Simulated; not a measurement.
Rock-salt LiBr, treated with r²SCAN-D4 (plane waves, PAW).

Settings: plane-wave cutoff 500 eV, 10×10×10 k mesh, gaussian smearing 0.02 eV, scalar-relativistic PAW data made under PBE.

Computed at the level's own relaxed cell.

Q: Estimate the equilibrium volume per atom, lattice constant a and band gap that the calculation returns.

A: 
- equilibrium volume per atom: 20.29 Å³/atom
- lattice constant a: 5.455 Å
- band gap: 5.95 eV (on the SCF k mesh)

Measured, for comparison: band gap 7.6 eV (temperature not stated, no zero-point or thermal correction; as tabulated in Abedi et al. (2022), arXiv:2211.14644); equilibrium volume per atom 20.34 Å³/atom, lattice constant a 5.459 Å (low temperature, zero-point motion not removed; as tabulated in Doll and Stoll (1998), arXiv:cond-mat/9801031). Computed (rounded) less measured: equilibrium volume per atom -0.2 %, lattice constant a -0.1 %.

Spin–orbit coupling is not included.

Computed values are for the static lattice.
